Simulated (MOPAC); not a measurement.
Input for MOPAC: PM6 on CH2O (SMILES C=O).

```
PM6 1SCF PRECISE CHARGE=0 THREADS=1
CH2O

C     -0.00200565 1     0.57211036 1     2.69855447 1
O     -0.40590275 1    -0.54843074 1     2.85925761 1
H      1.07749534 1     0.81204380 1     2.69975026 1
H     -0.68409175 1     1.42763481 1     2.54715467 1
```

It printed:

```
*******************************************************************************
 **                                                                           **
 **                              MOPAC v23.2.5                                **
 **                                                                           **
 *******************************************************************************
 ** MOPAC's Digital Object Identifier: https://doi.org/10.5281/zenodo.6511958 **
 **                                                                           **
 ** Please cite the open-source release paper for use of this MOPAC version:  **
 ** J. E. Moussa and J. J. P. Stewart (2026)                                  **
 ** MOPAC: An open-source semiempirical molecular orbital program             **
 ** J. Open Source Softw., 11(119), 8025, https://doi.org/10.21105/joss.08025 **
 *******************************************************************************

                              PM6 CALCULATION RESULTS

 *******************************************************************************
 *  PM6        - The PM6 Hamiltonian to be used
 *
 *
 *
 *                 CHARGE ON SYSTEM = 0
 *
 *
 *
 *  PRECISE    - TIGHTER CRITERIA TO BE USED
 *  1SCF       - DO 1 SCF AND THEN STOP
 *  THREADS=1  - MULTI-THREADING NOT USED
 *  T=         - A TIME OF 172800.0 SECONDS REQUESTED
 *  DUMP=N     - RESTART FILE WRITTEN EVERY 7200.0 SECONDS REQUESTED
 *******************************************************************************
PM6 1SCF PRECISE CHARGE=0 THREADS=1
 CH2O

   ATOM   CHEMICAL          X               Y               Z
  NUMBER   SYMBOL      (ANGSTROMS)     (ANGSTROMS)     (ANGSTROMS)

     1       C         -0.00200565  *   0.57211036  *   2.69855447  *
     2       O         -0.40590275  *  -0.54843074  *   2.85925761  *
     3       H          1.07749534  *   0.81204380  *   2.69975026  *
     4       H         -0.68409175  *   1.42763481  *   2.54715467  *



          CARTESIAN COORDINATES

    NO.       ATOM           X           Y           Z

     1         C         -0.0020      0.5721      2.6986
     2         O         -0.4059     -0.5484      2.8593
     3         H          1.0775      0.8120      2.6998
     4         H         -0.6841      1.4276      2.5472

 General Reference for PM6:
 "Optimization of Parameters for Semiempirical Methods V: Modification of NDDO Approximations
 and Application to 70 Elements", J. J. P. Stewart, J. Mol. Mod., 13, 1173-1213 (2007)
 URL: https://link.springer.com/article/10.1007/s00894-007-0233-4

           Empirical Formula: C H2 O  =     4 atoms



      MOLECULAR POINT GROUP   :   C2v


      RHF CALCULATION, NO. OF DOUBLY OCCUPIED LEVELS = 6


 -------------------------------------------------------------------------------
 PM6 1SCF PRECISE CHARGE=0 THREADS=1
 CH2O



     1SCF WAS SPECIFIED, SO BFGS WAS NOT USED
     SCF FIELD WAS ACHIEVED


                              PM6 CALCULATION
                                                       MOPAC v23.2.5 Linux




          FINAL HEAT OF FORMATION =        -20.59604 KCAL/MOL =     -86.17385 KJ/MOL


          COSMO AREA              =         60.65 SQUARE ANGSTROMS
          COSMO VOLUME            =         42.59 CUBIC ANGSTROMS

          IONIZATION POTENTIAL    =         10.190021 EV
          HOMO LUMO ENERGIES (EV) =        -10.190  0.084
          NO. OF FILLED LEVELS    =          6
          MOLECULAR WEIGHT        =         30.0262         POINT GROUP:  C2v

          MOLECULAR DIMENSIONS (Angstroms)

            Atom       Atom       Distance
            H     4    O     2     2.01981
            H     3    O     2     1.65867
            O     2    C     1     0.00226


          SCF CALCULATIONS        =          1





   ATOM   CHEMICAL          X               Y               Z
  NUMBER   SYMBOL      (ANGSTROMS)     (ANGSTROMS)     (ANGSTROMS)

     1       C         -0.00200565  *   0.57211036  *   2.69855447  *
     2       O         -0.40590275  *  -0.54843074  *   2.85925761  *
     3       H          1.07749534  *   0.81204380  *   2.69975026  *
     4       H         -0.68409175  *   1.42763481  *   2.54715467  *

                             CARTESIAN COORDINATES

   1    C       -0.002005650     0.572110360     2.698554470
   2    O       -0.405902750    -0.548430740     2.859257610
   3    H        1.077495340     0.812043800     2.699750260
   4    H       -0.684091750     1.427634810     2.547154670


           Empirical Formula: C H2 O  =     4 atoms



      MOLECULAR POINT GROUP   :   C2v


                  EIGENVALUES
 -32.19090 -23.48937 -17.19634 -15.09887 -14.86021 -10.19002   0.08438   4.06985
   4.48747   4.71697


              NET ATOMIC CHARGES AND DIPOLE CONTRIBUTIONS

  ATOM NO.   TYPE          CHARGE      No. of ELECS.   s-Pop       p-Pop
    1          C           0.236815        3.7632     1.14558     2.61760
    2          O          -0.421432        6.4214     1.84831     4.57313
    3          H           0.092249        0.9078     0.90775
    4          H           0.092368        0.9076     0.90763
 DIPOLE           X         Y         Z       TOTAL
 POINT-CHG.     0.993     2.754    -0.392     2.954
 HYBRID        -0.057    -0.156     0.022     0.168
 SUM            0.936     2.598    -0.370     2.786


          ATOMIC ORBITAL ELECTRON POPULATIONS

     Atom    s        px        py        pz
    1  C   1.14558   1.04387   0.90993   0.66381
    2  O   1.84831   1.86013   1.36696   1.34604
    3  H   0.90775
    4  H   0.90763

 **********************
 *                    *
 * JOB ENDED NORMALLY *
 *                    *
 **********************




 == MOPAC DONE ==
```

The run finished.

Cost: about 0.010 core-seconds (a rough figure).
